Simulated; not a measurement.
**CHBSi (singlet): one geometry, many settings at a displaced geometry (v1)**

Aim: run CHBSi (singlet) at one geometry under a spread of methods and options, and see what each costs and gives.

Program: an electronic-structure code, Gaussian basis. Level of theory: the settings change from run to run. These are calculated values, not measurements.

16 further runs of the same task are left out: 8 that didn't finish, 8 set aside as unsound or not needed.

## Step 1: The geometry

The geometry is a PBE0/def2-TZVP stationary point (not a proven minimum) with its atoms shifted at random (size 0.040 Å).

4 atoms, charge 0, spin multiplicity 1.

Atoms are counted from 1 here; the program's logs count them from 0.

Bond lengths: B1–Si2 1.831 Å, B1–C3 1.370 Å, Si2–C3 1.670 Å, Si2–H4 1.507 Å. Angles: Si2–B1–C3 60.9°, B1–Si2–C3 45.8°, B1–Si2–H4 165.3°, C3–Si2–H4 148.8°, B1–C3–Si2 73.3°.

## Step 2: CASSCF(6,4)/6-31G

The input, in.yaml:

```yaml
crystal:
  periodic: [false, false, false]
  atoms:
    - {symbol: B, position_ang: [-0.009373, 0.714744, 1.011329]}
    - {symbol: Si, position_ang: [-0.010206, 0.008444, -0.678039]}
    - {symbol: C, position_ang: [0.037758, -0.645929, 0.857208]}
    - {symbol: H, position_ang: [-0.065019, -0.204575, -2.168867]}
basis:
  gaussian: {orbitals: 6-31G, point_charges: [{charge: -0.50, position_ang: [2.542, 0.970, -0.984]}]}
correlation: {active_space: {window: {electrons: 6, orbitals: 4}, states: [{multiplicity: 1, weights: [1, 0.5, 0.5, 1]}, {multiplicity: 3, weights: [1]}], root: 0}}
output: {forces: true}
```

Command:

```
$ dft run in.yaml --threads 1 --pin off --events-out ev --progress --plain --max-ram 2393MiB
```

The log of the run:

```text
Functional definition: HF
  name "HF"
  cite "Fock, Z. Phys. 61, 126 (1930) doi:10.1007/BF01340294"
  parent pbe
  exchange = exact_x
  correlation = 0
737 factors; integrals over basis functions are off by at most 1.6e-7 eV
mean field evaluation 1: about -9567.0493 eV, gradient 3.4e1 eV
mean field evaluation 2: about -9567.0577 eV, gradient 3.4e1 eV
mean field evaluation 4: about -9571.0138 eV, gradient 3.1e0 eV
mean field evaluation 8: about -9571.0868 eV, gradient 1.6e-1 eV
mean field -9571.08725514 eV, -351.7309691103 hartree, gradient 2.4e-6 eV, S^2 0.000000; 0 other end points of the search recorded, 0 dependent functions left out
reference -9571.08725514 eV, -351.7309691103 hartree; 13, 13 occupied and 20, 20 virtual orbitals, 737 factors
state -9571.72302517 eV, -351.7543332281 hartree
state -9567.82294442 eV, -351.6110079042 hartree
state -9567.47037148 eV, -351.5980510876 hartree
state -9566.80398091 eV, -351.5735616857 hartree
state -9571.12242511 eV, -351.7322615832 hartree
the calculation of the forces begins
Total energy: -9571.72302517 eV, -351.7543332281 hartree
Atom 0 at    -0.009373     0.714744     1.011329 Å, force    -0.264499     2.910392     1.686826 eV/Å
Atom 1 at    -0.010206     0.008444    -0.678039 Å, force     0.537936     0.649081    -4.163647 eV/Å
Atom 2 at     0.037758    -0.645929     0.857208 Å, force     0.099319    -3.427402     2.047341 eV/Å
Atom 3 at    -0.065019    -0.204575    -2.168867 Å, force     0.050526     0.065415     0.550783 eV/Å
Dipole moment:     0.156554     0.116863    -0.823311 e Å
```

Wall time 0.9 s (1 thread of Intel Xeon 6975P-C, shared host).

From the report: 16 determinants; active occupations (of the averaged states) 1.89, 1.87, 1.26, 0.98.

## Step 3: HF/cc-pVDZ

The input, in.yaml:

```yaml
crystal:
  periodic: [false, false, false]
  atoms:
    - {symbol: B, position_ang: [-0.009373, 0.714744, 1.011329]}
    - {symbol: Si, position_ang: [-0.010206, 0.008444, -0.678039]}
    - {symbol: C, position_ang: [0.037758, -0.645929, 0.857208]}
    - {symbol: H, position_ang: [-0.065019, -0.204575, -2.168867]}
basis:
  gaussian: {orbitals: cc-pVDZ}
magnetization: {spin_polarized: false}
hamiltonian: {xc: hf}
scf: {lower_state_search: light}
output: {orbitals: {seedname: orbitals}}
```

The command is unchanged.

The log of the run:

```text
Functional definition: HF
  name "HF"
  cite "Fock, Z. Phys. 61, 126 (1930) doi:10.1007/BF01340294"
  parent pbe
  exchange = exact_x
  correlation = 0
493 factors; integrals over basis functions are off by at most 9.2e-4 eV
mean field evaluation 1: about -9569.6392 eV, gradient 3.5e1 eV
mean field evaluation 2: about -9569.6447 eV, gradient 3.5e1 eV
mean field evaluation 4: about -9573.5855 eV, gradient 3.2e0 eV
mean field evaluation 8: about -9573.6548 eV, gradient 1.8e-1 eV
mean field -9573.65536089 eV, -351.8253452561 hartree, gradient 1.6e-5 eV, S^2 0.000000; 0 other end points of the search recorded, 0 dependent functions left out
reference -9573.65536089 eV, -351.8253452561 hartree; 13, 13 occupied and 38, 38 virtual orbitals, 493 factors
Total energy: -9573.65536089 eV, -351.8253452561 hartree
```

Wall time 0.21 s (1 thread of Intel Xeon 6975P-C, shared host).

## Step 4: CCSD/6-31G*

Changes to in.yaml since step 3:

```diff
@@ -8,6 +8,7 @@
 basis:
-  gaussian: {orbitals: cc-pVDZ}
+  gaussian: {orbitals: "6-31G*"}
 magnetization: {spin_polarized: false}
-hamiltonian: {xc: hf}
-scf: {lower_state_search: light}
-output: {orbitals: {seedname: orbitals}}
+hamiltonian: {xc: {name: B3LYP}, pseudopotentials: {relativity: scalar}}
+correlation: {method: ccsd, electrons: all}
+scf: {lower_state_search: full}
+output: {forces: true}
```

The command is unchanged.

The log of the run:

```text
Functional definition: B3LYP
  name "B3LYP"
  cite "Stephens, Devlin, Chabalowski & Frisch, J. Phys. Chem. 98, 11623 (1994) doi:10.1021/j100096a001"
  cite "Becke, Phys. Rev. A 38, 3098 (1988) doi:10.1103/PhysRevA.38.3098"
  cite "Lee, Yang & Parr, Phys. Rev. B 37, 785 (1988) doi:10.1103/PhysRevB.37.785"
  cite "Vosko, Wilk & Nusair, Can. J. Phys. 58, 1200 (1980) doi:10.1139/p80-159"
  parameter a0 = 0.2
  parameter ax = 0.72
  parameter ac = 0.81
  exchange = (1 - a0 - ax)*slater_x + ax*b88_x + a0*exact_x
  correlation = (1 - ac)*vwn_rpa_c + ac*lyp_c
481 factors; integrals over basis functions are off by at most 8.7e-4 eV
mean field evaluation 1: about -9606.5490 eV, gradient 5.9e1 eV
mean field evaluation 2: about -9606.5517 eV, gradient 5.9e1 eV
mean field evaluation 4: about -9614.7294 eV, gradient 1.8e1 eV
mean field evaluation 8: about -9616.1629 eV, gradient 1.7e-1 eV
mean field evaluation 16: about -9616.1633 eV, gradient 1.7e-5 eV
mean field -9616.16332269 eV, -353.3874840391 hartree, gradient 5.2e-6 eV, S^2 0.000000; 1 other end points of the search recorded, 0 dependent functions left out; unrestricted orbitals would lower it
mean field evaluation 32: about -9588.1609 eV, gradient 1.3e1 eV
unrestricted determinant -9589.05805813 eV, -352.3913839392 hartree, S^2 0.8657
reference -9587.89937108 eV, -352.3488029757 hartree; 13, 13 occupied and 38, 38 virtual orbitals, 481 factors
second order -9.27747777 eV of doubles, -0.40434487 eV of singles
cycle   1  -9.08331304 eV  change    5.9e-1 eV  update   1.1e-1
cycle   2  -9.47884199 eV  change   -4.0e-1 eV  update   4.2e-2
cycle   3  -9.58999450 eV  change   -1.1e-1 eV  update   2.0e-2
cycle   4  -9.59051468 eV  change   -5.2e-4 eV  update   7.7e-3
cycle   5  -9.59466532 eV  change   -4.2e-3 eV  update   4.3e-3
cycle   6  -9.59399149 eV  change    6.7e-4 eV  update   1.4e-3
cycle   7  -9.59336219 eV  change    6.3e-4 eV  update   5.1e-4
cycle   8  -9.59343802 eV  change   -7.6e-5 eV  update   2.4e-4
cycle   9  -9.59337402 eV  change    6.4e-5 eV  update   1.4e-4
cycle  10  -9.59332419 eV  change    5.0e-5 eV  update   7.2e-5
cycle  11  -9.59338053 eV  change   -5.6e-5 eV  update   4.1e-5
cycle  12  -9.59335261 eV  change    2.8e-5 eV  update   1.3e-5
cycle  13  -9.59336982 eV  change   -1.7e-5 eV  update   4.9e-6
cycle  14  -9.59336677 eV  change    3.0e-6 eV  update   2.0e-6
WARN: the results are in doubt because among natural orbitals full CI differs from the method by -0.128 eV
the calculation of the forces begins
Total energy: -9597.49273785 eV, -352.7013527018 hartree
Relativity: scalar
Atom 0 at    -0.009373     0.714744     1.011329 Å, force    -0.056036     1.996458     0.313827 eV/Å
Atom 1 at    -0.010206     0.008444    -0.678039 Å, force    -0.091780     0.664759    -1.811729 eV/Å
Atom 2 at     0.037758    -0.645929     0.857208 Å, force     0.120420    -2.644032     1.276622 eV/Å
Atom 3 at    -0.065019    -0.204575    -2.168867 Å, force     0.027396    -0.017185     0.221280 eV/Å
Dipole moment:    -0.011208     0.058993    -0.657010 e Å
In doubt: among natural orbitals full CI differs from the method by -0.128 eV
```

Run time: 2.9 s. Hardware: 1 thread of Intel Xeon 6975P-C, shared host.

From the report: correlation -9.5934 eV; T1 0.008; largest double amplitude 0.15. The orbitals are Kohn-Sham ones, so correlation energy and T1 don't compare with those on Hartree-Fock orbitals. The program marks this result as in doubt; its last lines say why.

## Step 5: MP2 on RHF/6-31G

Changes to in.yaml since step 4:

```diff
@@ -8,7 +8,6 @@
 basis:
-  gaussian: {orbitals: "6-31G*"}
+  gaussian: {orbitals: 6-31G}
 magnetization: {spin_polarized: false}
-hamiltonian: {xc: {name: B3LYP}, pseudopotentials: {relativity: scalar}}
-correlation: {method: ccsd, electrons: all}
-scf: {lower_state_search: full}
+correlation: {method: mp2, electrons: valence}
+scf: {lower_state_search: off}
 output: {forces: true}
```

Same command.

The log of the run:

```text
Functional definition: HF
  name "HF"
  cite "Fock, Z. Phys. 61, 126 (1930) doi:10.1007/BF01340294"
  parent pbe
  exchange = exact_x
  correlation = 0
these checks for a lower state are left out or cut short: starts, cluster_reference, orbital_swaps, neighbouring_geometries, increment
425 factors; integrals over basis functions are off by at most 1.7e-4 eV
mean field evaluation 1: about -9566.9823 eV, gradient 3.3e1 eV
mean field evaluation 2: about -9566.9904 eV, gradient 3.3e1 eV
mean field evaluation 4: about -9570.6035 eV, gradient 3.0e0 eV
mean field evaluation 8: about -9570.6766 eV, gradient 1.5e-1 eV
mean field -9570.67696716 eV, -351.7158913051 hartree, gradient 1.6e-6 eV, S^2 0.000000; 0 other end points of the search recorded, 0 dependent functions left out; unrestricted orbitals would lower it
7 core orbitals not correlated: weight in the atoms' cores, before any rotation towards them, 1.000 or more for the frozen orbitals, at most 0.000 for the correlated occupied ones
reference -9570.67696716 eV, -351.7158913051 hartree; 6, 6 occupied and 20, 20 virtual orbitals, 425 factors
second order -5.96327441 eV of doubles, -0.00000000 eV of singles
the calculation of the forces begins
Total energy: -9576.64024156 eV, -351.9350375976 hartree
Atom 0 at    -0.009373     0.714744     1.011329 Å, force    -0.075343     3.287383     1.810670 eV/Å
Atom 1 at    -0.010206     0.008444    -0.678039 Å, force    -0.150496     0.803622    -4.690745 eV/Å
Atom 2 at     0.037758    -0.645929     0.857208 Å, force     0.198299    -4.045870     2.845528 eV/Å
Atom 3 at    -0.065019    -0.204575    -2.168867 Å, force     0.027540    -0.045136     0.034547 eV/Å
Dipole moment:    -0.009774     0.043638    -0.674352 e Å
Checks for a lower state left out: starts, cluster_reference, orbital_swaps, neighbouring_geometries, increment
```

Run time: 0.3 s. Hardware: 1 thread of Intel Xeon 6975P-C, shared host.

## Step 6: CISDT/STO-3G

Changes to in.yaml since step 5:

```diff
@@ -8,6 +8,4 @@
 basis:
-  gaussian: {orbitals: 6-31G}
-magnetization: {spin_polarized: false}
-correlation: {method: mp2, electrons: valence}
-scf: {lower_state_search: off}
-output: {forces: true}
+  gaussian: {orbitals: STO-3G}
+correlation: {active_space: {ras: {orbitals: [6, 0, 7], electrons: 12, max_holes: 3, max_particles: 3}, fixed_orbitals: true}}
+accuracy: high
```

Same command.

The log of the run:

```text
Functional definition: HF
  name "HF"
  cite "Fock, Z. Phys. 61, 126 (1930) doi:10.1007/BF01340294"
  parent pbe
  exchange = exact_x
  correlation = 0
370 factors; integrals over basis functions are off by at most 1.5e-8 eV
mean field evaluation 1: about -9454.8505 eV, gradient 3.0e1 eV
mean field evaluation 2: about -9454.8629 eV, gradient 3.0e1 eV
mean field evaluation 4: about -9458.7780 eV, gradient 3.3e0 eV
mean field evaluation 8: about -9458.8720 eV, gradient 1.6e-1 eV
mean field evaluation 16: about -9458.8699 eV, gradient 2.7e-8 eV
mean field -9458.86992123 eV, -347.6070581530 hartree, gradient 2.7e-8 eV, S^2 0.000000; 1 other end points of the search recorded, 0 dependent functions left out
reference -9458.86992123 eV, -347.6070581530 hartree; 13, 13 occupied and 7, 7 virtual orbitals, 370 factors
state -9464.65745585 eV, -347.8197461274 hartree
Total energy: -9464.65745585 eV, -347.8197461274 hartree
```

Run time: 0.33 s. Hardware: 1 thread of Intel Xeon 6975P-C, shared host.

From the report: 30,339 determinants.

## Step 7: BCCD on RHF/def2-SVP

Changes to in.yaml since step 6:

```diff
@@ -8,4 +8,4 @@
 basis:
-  gaussian: {orbitals: STO-3G}
-correlation: {active_space: {ras: {orbitals: [6, 0, 7], electrons: 12, max_holes: 3, max_particles: 3}, fixed_orbitals: true}}
-accuracy: high
+  gaussian: {orbitals: def2-SVP}
+magnetization: {spin_polarized: false}
+correlation: {method: bccd, electrons: valence}
```

Launched as before.

The log of the run:

```text
Functional definition: HF
  name "HF"
  cite "Fock, Z. Phys. 61, 126 (1930) doi:10.1007/BF01340294"
  parent pbe
  exchange = exact_x
  correlation = 0
507 factors; integrals over basis functions are off by at most 9.9e-4 eV
mean field evaluation 1: about -9565.6664 eV, gradient 3.6e1 eV
mean field evaluation 2: about -9565.6688 eV, gradient 3.6e1 eV
mean field evaluation 4: about -9569.7003 eV, gradient 3.2e0 eV
mean field evaluation 8: about -9569.7705 eV, gradient 1.8e-1 eV
mean field evaluation 16: about -9569.7583 eV, gradient 1.1e0 eV
mean field evaluation 32: about -9564.3046 eV, gradient 1.4e-2 eV
mean field -9569.77108989 eV, -351.6826009298 hartree, gradient 2.1e-6 eV, S^2 0.000000; 0 other end points of the search recorded, 0 dependent functions left out; unrestricted orbitals would lower it
7 core orbitals not correlated: weight in the atoms' cores, before any rotation towards them, 1.000 or more for the frozen orbitals, at most 0.000 for the correlated occupied ones
reference -9569.77108989 eV, -351.6826009298 hartree; 6, 6 occupied and 38, 38 virtual orbitals, 507 factors
second order -8.19650958 eV of doubles, -0.00000000 eV of singles
cycle   1  -8.27090282 eV  change   -7.4e-2 eV  update   1.1e-1
cycle   2  -8.61684222 eV  change   -3.5e-1 eV  update   4.1e-2
cycle   3  -8.70758484 eV  change   -9.1e-2 eV  update   2.6e-2
cycle   4  -8.70293296 eV  change    4.7e-3 eV  update   1.2e-2
cycle   5  -8.70112321 eV  change    1.8e-3 eV  update   6.7e-3
cycle   6  -8.70192476 eV  change   -8.0e-4 eV  update   2.3e-3
cycle   7  -8.70065188 eV  change    1.3e-3 eV  update   8.6e-4
cycle   8  -8.70060814 eV  change    4.4e-5 eV  update   3.6e-4
cycle   9  -8.70058352 eV  change    2.5e-5 eV  update   2.1e-4
cycle  10  -8.70053524 eV  change    4.8e-5 eV  update   1.1e-4
cycle  11  -8.70056639 eV  change   -3.1e-5 eV  update   5.7e-5
cycle  12  -8.70056668 eV  change   -2.9e-7 eV  update   1.9e-5
cycle  13  -8.70058388 eV  change   -1.7e-5 eV  update   9.1e-6
cycle  14  -8.70058964 eV  change   -5.8e-6 eV  update   4.1e-6
WARN: the results are in doubt because among natural orbitals full CI differs from the method by -0.112 eV
Total energy: -9578.47167953 eV, -352.0023417015 hartree
In doubt: among natural orbitals full CI differs from the method by -0.112 eV
```

Run time: 0.63 s. Hardware: 1 thread of Intel Xeon 6975P-C, shared host.

From the report: correlation -8.7006 eV; largest double amplitude 0.16. Mind the lines of doubt at the end of the log.

## Step 8: BCCD(T) on UHF/cc-pVDZ

Changes to in.yaml since step 7:

```diff
@@ -8,4 +8,4 @@
 basis:
-  gaussian: {orbitals: def2-SVP}
-magnetization: {spin_polarized: false}
-correlation: {method: bccd, electrons: valence}
+  gaussian: {orbitals: cc-pVDZ}
+magnetization: {spin_polarized: true, initial_magnetization: 0}
+correlation: {method: bccd_t, electrons: outside_noble_gas}
```

Launched as before.

The log of the run:

```text
Functional definition: HF
  name "HF"
  cite "Fock, Z. Phys. 61, 126 (1930) doi:10.1007/BF01340294"
  parent pbe
  exchange = exact_x
  correlation = 0
493 factors; integrals over basis functions are off by at most 9.2e-4 eV
mean field evaluation 1: about -9569.4602 eV, gradient 2.5e1 eV
mean field evaluation 2: about -9569.6721 eV, gradient 2.5e1 eV
mean field evaluation 4: about -9573.5814 eV, gradient 2.2e0 eV
mean field evaluation 8: about -9573.6525 eV, gradient 3.4e-1 eV
mean field evaluation 16: about -9573.6554 eV, gradient 2.1e-6 eV
mean field evaluation 32: about -9573.2952 eV, gradient 1.6e0 eV
mean field evaluation 64: about -9573.3951 eV, gradient 2.2e0 eV
mean field evaluation 96: about -9573.0842 eV, gradient 8.5e0 eV
mean field evaluation 128: about -9564.7141 eV, gradient 1.7e1 eV
mean field evaluation 160: about -9574.2685 eV, gradient 1.1e-1 eV
mean field evaluation 192: about -9571.4934 eV, gradient 7.5e-1 eV
mean field evaluation 224: about -9574.0740 eV, gradient 2.2e0 eV
mean field evaluation 256: about -9571.5897 eV, gradient 3.3e0 eV
mean field evaluation 288: about -9571.0118 eV, gradient 4.5e-4 eV
mean field evaluation 320: about -9571.0117 eV, gradient 2.0e-2 eV
mean field evaluation 352: about -9571.0126 eV, gradient 7.9e-2 eV
mean field evaluation 384: about -9566.3210 eV, gradient 1.5e1 eV
mean field evaluation 416: about -9572.0068 eV, gradient 2.1e-3 eV
mean field evaluation 448: about -9571.9256 eV, gradient 1.8e-3 eV
mean field evaluation 480: about -9571.0118 eV, gradient 4.2e-3 eV
mean field evaluation 512: about -9569.5895 eV, gradient 1.7e-2 eV
mean field evaluation 544: about -9568.4333 eV, gradient 4.9e-1 eV
mean field evaluation 576: about -9568.1539 eV, gradient 2.4e-1 eV
mean field -9574.26924458 eV, -351.8479050657 hartree, gradient 2.8e-6 eV, S^2 0.845878; 14 other end points of the search recorded, 0 dependent functions left out
determinant -9574.26924458 eV, -351.8479050657 hartree, with singles and doubles -9582.19256884 eV, -352.1390818616 hartree
determinant -9572.00679116 eV, -351.7647614357 hartree, with singles and doubles -9580.58986638 eV, -352.0801836323 hartree
determinant -9571.92559293 eV, -351.7617774559 hartree, with singles and doubles -9579.80232310 eV, -352.0512419508 hartree
determinant -9571.01182331 eV, -351.7281970419 hartree, with singles and doubles -9578.42611084 eV, -352.0006670829 hartree
7 core orbitals not correlated: weight in the atoms' cores, before any rotation towards them, 1.000 or more for the frozen orbitals, at most 0.000 for the correlated occupied ones
reference -9574.26924458 eV, -351.8479050657 hartree; 6, 6 occupied and 38, 38 virtual orbitals, 493 factors
second order -7.03304211 eV of doubles, -0.00000000 eV of singles
cycle   1  -7.92906838 eV  change   -5.7e-3 eV  update   3.7e-2
cycle   2  -7.96609521 eV  change   -3.7e-2 eV  update   2.1e-2
cycle   3  -7.96866888 eV  change   -2.6e-3 eV  update   1.9e-2
cycle   4  -8.02662173 eV  change   -5.8e-2 eV  update   1.6e-2
cycle   5  -8.06830165 eV  change   -4.2e-2 eV  update   1.3e-2
cycle   6  -8.04050141 eV  change    2.8e-2 eV  update   1.2e-2
cycle   7  -8.13961236 eV  change   -9.9e-2 eV  update   8.7e-3
cycle   8  -8.09947099 eV  change    4.0e-2 eV  update   1.3e-2
cycle   9  -8.09675526 eV  change    2.7e-3 eV  update   8.3e-3
cycle  10  -8.04185901 eV  change    5.5e-2 eV  update   6.2e-3
cycle  11  -8.04992784 eV  change   -8.1e-3 eV  update   1.9e-3
cycle  12  -8.03340058 eV  change    1.7e-2 eV  update   2.0e-3
cycle  13  -8.02299334 eV  change    1.0e-2 eV  update   7.1e-4
cycle  14  -8.02724680 eV  change   -4.3e-3 eV  update   3.3e-4
cycle  15  -8.02548609 eV  change    1.8e-3 eV  update   1.7e-4
cycle  16  -8.02541230 eV  change    7.4e-5 eV  update   7.3e-5
cycle  17  -8.02573963 eV  change   -3.3e-4 eV  update   5.0e-5
cycle  18  -8.02577058 eV  change   -3.1e-5 eV  update   1.7e-5
cycle  19  -8.02574368 eV  change    2.7e-5 eV  update   9.6e-6
cycle  20  -8.02575228 eV  change   -8.6e-6 eV  update   5.3e-6
cycle  21  -8.02575410 eV  change   -1.8e-6 eV  update   3.5e-6
cycle  22  -8.02575430 eV  change   -2.0e-7 eV  update   2.7e-6
cycle  23  -8.02575444 eV  change   -1.4e-7 eV  update   2.1e-6
perturbative correction -0.61629943 eV, -0.0226485863 hartree
Total energy: -9582.91129846 eV, -352.1654946877 hartree
```

It took 5.5 s on 1 thread of Intel Xeon 6975P-C, shared host.

From the report: ⟨S²⟩ of the determinant 0.846 (pure singlet: 0.00); correlation -8.6421 eV; largest double amplitude 0.15. The determinant is far from a pure spin state, so its energy mixes those of several spin states (harmless only where they are near-degenerate, as at dissociation).

(Continued in part 2 of 2.)
